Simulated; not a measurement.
# CHSi (doublet): one geometry, many settings at distance Si1–H3 = 2.730 Å, part 2 of 2

Gaussian basis; the settings change from run to run.

### Step 5. BCCD(T) on UHF/def2-mTZVP

in.yaml reads:

```yaml
crystal:
  periodic: [false, false, false]
  atoms:
    - {symbol: Si, position_ang: [0.000000, 0.000000, -0.334577]}
    - {symbol: C, position_ang: [0.000000, 0.000000, -2.060847]}
    - {symbol: H, position_ang: [0.000000, 0.000000, 2.395423]}
basis:
  gaussian: {orbitals: def2-mTZVP}
magnetization: {spin_polarized: true, initial_magnetization: 1}
hamiltonian: {pseudopotentials: {relativity: scalar}}
correlation: {method: bccd_t, electrons: all, diis_vectors: 2}
accuracy: high
```

Launch:

```bash
$ dft run in.yaml --threads 1 --pin off --events-out ev --progress --plain --max-ram 2393MiB
```

The program printed:

```text
Functional definition: HF
  name "HF"
  cite "Fock, Z. Phys. 61, 126 (1930) doi:10.1007/BF01340294"
  parent pbe
  exchange = exact_x
  correlation = 0
742 factors; integrals over basis functions are off by at most 4.0e-9 eV
mean field evaluation 1: about -8912.0359 eV, gradient 1.3e1 eV
mean field evaluation 2: about -8912.0410 eV, gradient 1.3e1 eV
mean field evaluation 4: about -8913.1975 eV, gradient 2.5e0 eV
mean field evaluation 8: about -8913.2082 eV, gradient 4.5e-1 eV
mean field evaluation 16: about -8916.8551 eV, gradient 8.5e-2 eV
mean field evaluation 32: about -8915.8255 eV, gradient 1.4e-3 eV
mean field evaluation 64: about -8913.1999 eV, gradient 4.9e-2 eV
mean field evaluation 96: about -8916.3477 eV, gradient 3.0e0 eV
mean field evaluation 128: about -8916.0320 eV, gradient 6.2e-1 eV
mean field evaluation 160: about -8916.8245 eV, gradient 1.6e0 eV
mean field evaluation 192: about -8915.8170 eV, gradient 1.2e-1 eV
mean field evaluation 224: about -8916.8553 eV, gradient 4.2e-2 eV
mean field evaluation 256: about -8915.8629 eV, gradient 2.6e0 eV
mean field evaluation 288: about -8916.1717 eV, gradient 2.9e-1 eV
mean field evaluation 320: about -8915.7397 eV, gradient 1.4e-1 eV
mean field evaluation 352: about -8915.9271 eV, gradient 1.7e-3 eV
mean field evaluation 384: about -8915.7700 eV, gradient 4.7e-1 eV
mean field evaluation 416: about -8915.8173 eV, gradient 3.7e-3 eV
mean field evaluation 448: about -8915.7152 eV, gradient 2.0e0 eV
mean field evaluation 480: about -8910.9782 eV, gradient 7.7e0 eV
mean field evaluation 512: about -8914.1161 eV, gradient 7.9e-1 eV
mean field evaluation 544: about -8911.4917 eV, gradient 7.5e0 eV
mean field evaluation 576: about -8910.7072 eV, gradient 7.5e0 eV
mean field evaluation 608: about -8913.7078 eV, gradient 9.2e0 eV
mean field evaluation 640: about -8914.1457 eV, gradient 6.1e-3 eV
mean field evaluation 672: about -8915.7982 eV, gradient 3.6e-1 eV
mean field evaluation 704: about -8911.4962 eV, gradient 2.4e0 eV
mean field evaluation 736: about -8912.3823 eV, gradient 7.0e-4 eV
mean field evaluation 768: about -8915.5855 eV, gradient 9.5e-2 eV
mean field evaluation 800: about -8916.0023 eV, gradient 1.6e-1 eV
mean field evaluation 832: about -8915.6116 eV, gradient 1.1e-1 eV
mean field evaluation 864: about -8913.2002 eV, gradient 2.1e-3 eV
mean field evaluation 896: about -8914.6475 eV, gradient 5.1e-3 eV
mean field evaluation 928: about -8913.6322 eV, gradient 9.4e-1 eV
mean field evaluation 960: about -8915.7473 eV, gradient 1.3e-4 eV
mean field -8916.85541684 eV, -327.6883925073 hartree, gradient 2.1e-8 eV, S^2 2.296506; 29 other end points of the search recorded, 0 dependent functions left out
determinant -8916.85541684 eV, -327.6883925073 hartree, with singles and doubles -8922.98533901 eV, -327.9136629918 hartree
determinant -8916.04768356 eV, -327.6587088567 hartree, with singles and doubles -8922.58248959 eV, -327.8988585488 hartree
determinant -8916.01991995 eV, -327.6576885628 hartree, with singles and doubles -8922.46418922 eV, -327.8945110905 hartree
determinant -8916.00271494 eV, -327.6570562905 hartree, with singles and doubles -8922.30898335 eV, -327.8888073798 hartree
determinant -8915.92714914 eV, -327.6542792986 hartree, with singles and doubles -8922.51449240 eV, -327.8963596983 hartree
determinant -8915.83436193 eV, -327.6508694314 hartree, with singles and doubles -8922.44902756 eV, -327.8939539096 hartree
determinant -8915.82553106 eV, -327.6505449029 hartree, with singles and doubles -8921.68776698 eV, -327.8659780993 hartree
determinant -8915.81726437 eV, -327.6502411075 hartree, with singles and doubles -8922.34906774 eV, -327.8902804540 hartree
determinant -8915.80122701 eV, -327.6496517453 hartree, with singles and doubles -8922.49385113 eV, -327.8956011455 hartree
determinant -8915.76497484 eV, -327.6483195027 hartree, with singles and doubles -8922.59638203 eV, -327.8993690865 hartree
determinant -8915.74729343 eV, -327.6476697229 hartree, with singles and doubles -8922.18861025 eV, -327.8843837499 hartree
determinant -8915.61260688 eV, -327.6427200836 hartree, with singles and doubles -8922.02186044 eV, -327.8782558075 hartree
determinant -8915.58604866 eV, -327.6417440871 hartree, with singles and doubles -8922.36514487 eV, -327.8908712776 hartree
determinant -8915.55139191 eV, -327.6404704749 hartree, with singles and doubles -8921.45122710 eV, -327.8572854190 hartree
determinant -8914.70728164 eV, -327.6094499947 hartree, with singles and doubles -8921.51102499 eV, -327.8594829511 hartree
determinant -8914.64746320 eV, -327.6072517075 hartree, with singles and doubles -8921.52607481 eV, -327.8600360216 hartree
determinant -8914.14573735 eV, -327.5888136225 hartree, with singles and doubles -8919.90224571 eV, -327.8003614031 hartree
determinant -8913.89593609 eV, -327.5796335957 hartree, with singles and doubles -8919.58174294 eV, -327.7885831433 hartree
determinant -8913.71879099 eV, -327.5731236334 hartree, with singles and doubles -8920.11364845 eV, -327.8081303103 hartree
determinant -8916.85541684 eV, -327.6883925073 hartree, with singles and doubles -8923.00745281 eV, -327.9144756592 hartree
determinant -8916.04768356 eV, -327.6587088567 hartree, with singles and doubles -8922.61525412 eV, -327.9000626232 hartree
determinant -8916.01991995 eV, -327.6576885628 hartree, with singles and doubles -8922.52890608 eV, -327.8968893912 hartree
determinant -8915.92714914 eV, -327.6542792986 hartree, with singles and doubles -8922.56122680 eV, -327.8980771558 hartree
determinant -8915.83436193 eV, -327.6508694314 hartree, with singles and doubles -8922.60118028 eV, -327.8995454190 hartree
determinant -8915.80122701 eV, -327.6496517453 hartree, with singles and doubles -8922.60751289 eV, -327.8997781380 hartree
determinant -8915.76497484 eV, -327.6483195027 hartree, with singles and doubles -8922.62612414 eV, -327.9004620891 hartree
reference -8916.85541684 eV, -327.6883925073 hartree; 11, 10 occupied and 33, 34 virtual orbitals, 742 factors
second order -4.89826230 eV of doubles, -0.00000000 eV of singles
cycle   1  -6.15012656 eV  change    1.9e-3 eV  update   6.3e-2
cycle   2  -6.15439111 eV  change   -4.3e-3 eV  update   2.0e-2
cycle   3  -6.12448411 eV  change    3.0e-2 eV  update   1.5e-2
cycle   4  -6.11274075 eV  change    1.2e-2 eV  update   1.0e-2
cycle   5  -6.11108470 eV  change    1.7e-3 eV  update   5.9e-3
cycle   6  -6.10983186 eV  change    1.3e-3 eV  update   3.4e-3
cycle   7  -6.11052320 eV  change   -6.9e-4 eV  update   2.0e-3
cycle   8  -6.11053719 eV  change   -1.4e-5 eV  update   1.2e-3
cycle   9  -6.11122213 eV  change   -6.8e-4 eV  update   8.4e-4
cycle  10  -6.11165506 eV  change   -4.3e-4 eV  update   6.1e-4
cycle  11  -6.11221331 eV  change   -5.6e-4 eV  update   4.5e-4
cycle  12  -6.11247643 eV  change   -2.6e-4 eV  update   3.6e-4
cycle  13  -6.11279019 eV  change   -3.1e-4 eV  update   2.9e-4
cycle  14  -6.11292711 eV  change   -1.4e-4 eV  update   2.3e-4
cycle  15  -6.11306987 eV  change   -1.4e-4 eV  update   1.8e-4
cycle  16  -6.11311913 eV  change   -4.9e-5 eV  update   1.4e-4
cycle  17  -6.11319215 eV  change   -7.3e-5 eV  update   1.1e-4
cycle  18  -6.11319996 eV  change   -7.8e-6 eV  update   8.3e-5
cycle  19  -6.11322711 eV  change   -2.7e-5 eV  update   6.3e-5
cycle  20  -6.11321582 eV  change    1.1e-5 eV  update   4.5e-5
cycle  21  -6.11321758 eV  change   -1.8e-6 eV  update   3.6e-5
cycle  22  -6.11320471 eV  change    1.3e-5 eV  update   3.0e-5
cycle  23  -6.11319876 eV  change    6.0e-6 eV  update   2.5e-5
cycle  24  -6.11318498 eV  change    1.4e-5 eV  update   2.1e-5
cycle  25  -6.11317862 eV  change    6.4e-6 eV  update   1.7e-5
cycle  26  -6.11316914 eV  change    9.5e-6 eV  update   1.5e-5
cycle  27  -6.11316591 eV  change    3.2e-6 eV  update   1.2e-5
cycle  28  -6.11315894 eV  change    7.0e-6 eV  update   1.0e-5
cycle  29  -6.11315847 eV  change    4.7e-7 eV  update   8.4e-6
cycle  30  -6.11315539 eV  change    3.1e-6 eV  update   7.1e-6
cycle  31  -6.11315524 eV  change    1.5e-7 eV  update   6.0e-6
cycle  32  -6.11315357 eV  change    1.7e-6 eV  update   5.1e-6
cycle  33  -6.11315428 eV  change   -7.1e-7 eV  update   4.4e-6
cycle  34  -6.11315295 eV  change    1.3e-6 eV  update   3.6e-6
cycle  35  -6.11315325 eV  change   -2.9e-7 eV  update   3.0e-6
cycle  36  -6.11315309 eV  change    1.5e-7 eV  update   2.6e-6
cycle  37  -6.11315383 eV  change   -7.4e-7 eV  update   2.2e-6
cycle  38  -6.11315366 eV  change    1.7e-7 eV  update   1.7e-6
cycle  39  -6.11315433 eV  change   -6.7e-7 eV  update   1.4e-6
cycle  40  -6.11315445 eV  change   -1.2e-7 eV  update   1.2e-6
cycle  41  -6.11315481 eV  change   -3.6e-7 eV  update   1.1e-6
cycle  42  -6.11315509 eV  change   -2.8e-7 eV  update   9.5e-7
cycle  43  -6.11315562 eV  change   -5.4e-7 eV  update   8.4e-7
cycle  44  -6.11315593 eV  change   -3.1e-7 eV  update   7.5e-7
cycle  45  -6.11315624 eV  change   -3.1e-7 eV  update   6.7e-7
cycle  46  -6.11315649 eV  change   -2.6e-7 eV  update   5.7e-7
cycle  47  -6.11315647 eV  change    2.7e-8 eV  update   4.7e-7
cycle  48  -6.11315656 eV  change   -9.0e-8 eV  update   3.8e-7
cycle  49  -6.11315665 eV  change   -9.2e-8 eV  update   3.0e-7
cycle  50  -6.11315637 eV  change    2.7e-7 eV  update   2.6e-7
cycle  51  -6.11315659 eV  change   -2.2e-7 eV  update   2.3e-7
cycle  52  -6.11315632 eV  change    2.7e-7 eV  update   2.0e-7
cycle  53  -6.11315641 eV  change   -8.9e-8 eV  update   1.7e-7
cycle  54  -6.11315632 eV  change    9.1e-8 eV  update   1.5e-7
cycle  55  -6.11315563 eV  change    6.9e-7 eV  update   1.7e-7
cycle  56  -6.11315556 eV  change    6.5e-8 eV  update   1.3e-7
cycle  57  -6.11315540 eV  change    1.7e-7 eV  update   1.1e-7
cycle  58  -6.11315536 eV  change    3.9e-8 eV  update   8.8e-8
cycle  59  -6.11315527 eV  change    8.2e-8 eV  update   6.4e-8
cycle  60  -6.11315530 eV  change   -3.0e-8 eV  update   4.3e-8
cycle  61  -6.11315529 eV  change    1.1e-8 eV  update   3.2e-8
cycle  62  -6.11315531 eV  change   -2.0e-8 eV  update   2.5e-8
cycle  63  -6.11315531 eV  change   -2.0e-9 eV  update   2.0e-8
cycle  64  -6.11315533 eV  change   -1.6e-8 eV  update   1.7e-8
cycle  65  -6.11315533 eV  change   -3.4e-9 eV  update   1.3e-8
cycle  66  -6.11315534 eV  change   -6.9e-9 eV  update   1.1e-8
cycle  67  -6.11315534 eV  change   -3.0e-9 eV  update   1.0e-8
cycle  68  -6.11315535 eV  change   -6.9e-9 eV  update   9.3e-9
cycle  69  -6.11315535 eV  change   -2.1e-9 eV  update   8.1e-9
cycle  70  -6.11315536 eV  change   -3.9e-9 eV  update   7.4e-9
cycle  71  -6.11315536 eV  change   -2.0e-9 eV  update   6.6e-9
cycle  72  -6.11315536 eV  change   -2.3e-9 eV  update   5.7e-9
cycle  73  -6.11315536 eV  change   4.0e-10 eV  update   5.0e-9
cycle  74  -6.11315536 eV  change  -8.7e-10 eV  update   4.1e-9
cycle  75  -6.11315536 eV  change    1.1e-9 eV  update   3.3e-9
cycle  76  -6.11315536 eV  change   4.2e-10 eV  update   2.8e-9
cycle  77  -6.11315536 eV  change    1.8e-9 eV  update   2.5e-9
cycle  78  -6.11315536 eV  change   4.7e-10 eV  update   2.0e-9
cycle  79  -6.11315536 eV  change   8.3e-10 eV  update   1.8e-9
perturbative correction -0.37843656 eV, -0.0139072872 hartree
WARN: the results are in doubt because among natural orbitals full CI differs from the method by -0.100 eV
Total energy: -8923.34700876 eV, -327.9269541102 hartree
Relativity: scalar
In doubt: among natural orbitals full CI differs from the method by -0.100 eV
```

Run time: 74 s. Hardware: 1 thread of Arm Neoverse V1, shared host; peak memory 0.25 GiB.

From the report: ⟨S²⟩ of the determinant 2.297 (pure doublet: 0.75); correlation -6.4916 eV; largest double amplitude 0.12. The determinant is far from a pure spin state, so its energy mixes those of several spin states (harmless only where they are near-degenerate, as at dissociation). The program marks this result as in doubt; its last lines say why.

### Step 6. All runs side by side

 † marks a result that the program doubts.

```
                                       level         correlated  functions  energy (eV)   time
                     CCSD on ROHF/def2-SVP †            valence         37   -8902.4129  1.2 s
                 BCCD(T) on ROHF/6-31++G** †  outside noble gas         48   -8906.0311  7.5 s
  CASSCF(3,4)/6-31G (mean of several states)                            24   -8898.2284  2.3 s
BCCD(T) on UHF/def2-mTZVP (relativity set) †                all         44   -8923.3470   74 s
```

### Step 7. Results

What follows sums up all 2 parts.

| quantity | value |
| --- | --- |
| runs | 4 |
| quickest | CCSD on ROHF/def2-SVP †, 1.2 s |
| slowest | BCCD(T) on UHF/def2-mTZVP (relativity set) †, 74 s |

What this shows: Total energies in different bases, with other cores or another treatment of relativity can't be set against each other. BCCD(T) on UHF/def2-mTZVP (relativity set) † took 62 times as long as CCSD on ROHF/def2-SVP †; the jobs differ in more than the method.
